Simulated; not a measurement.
A calculation on rock-salt BaO returned lattice constant a 5.490 Å, bulk modulus 77.8 GPa.

For reference: lattice constant a 5.54 Å (measured, 300 K, no zero-point or thermal correction; as tabulated in Santana et al. (2016), arXiv:1608.06321); bulk modulus 74.1 GPa (measured, 300 K, not corrected to a static lattice; as tabulated in Santana et al. (2016), arXiv:1608.06321).

**Question.** Which level of theory produced these numbers?
A) HSE06
B) PBE+SOC
C) LDA
D) PBEsol+SOC

**Answer.** D, PBEsol+SOC

The others give: LDA 5.434 Å, 85.9 GPa; HSE06 5.532 Å, 75.4 GPa; PBE+SOC 5.573 Å, 69.1 GPa.

Unless a cell is named, each level is at its own relaxed cell (HSE06 21.16, LDA 20.06, PBE+SOC 21.64, PBEsol+SOC 20.68 Å³/atom).

The program's density-functional and Hartree–Fock values are scalar-relativistic unless marked +SOC, with PAW data made under PBE.
